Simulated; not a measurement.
Sc (hcp (Mg type)): measured values beside static-lattice DFT from the program (plane waves, PAW), each functional on its own relaxed cell.

Basis and source of the measured values:
- V: static lattice; 0 K; as given in K. Lejaeghere, V. Van Speybroeck, G. Van Oost et al., Critical reviews in solid state and materials sciences (2013), arXiv:1204.2733
- B₀: static lattice; 0 K; zero-point energy and finite temperature contributions removed; sources disagree; as given in Vázquez-Parga, Fernández-Martínez, Viñes, J. Chem. Theory Comput. (2023), doi:10.1021/acs.jctc.3c00612

```json
[
 {"quantity": "V (Å³/atom)", "measured": "24.77", "PBE": "24.64"},
 {"quantity": "B₀ (GPa)", "measured": "55.6", "PBE": "54.1"}
]
```

Errors where the measurement is reduced to the static lattice: V: PBE -0.5 %.

Where the basis is not the static lattice, differences also hold thermal and zero-point effects, which the calculations leave out.

Began spin-polarised and lost the moments: Sc, hcp (Mg type). The cell was relaxed under the symmetry of its start.

Potentials: the earlier of the program's two PAW sets.

The program is a plane-wave DFT code.
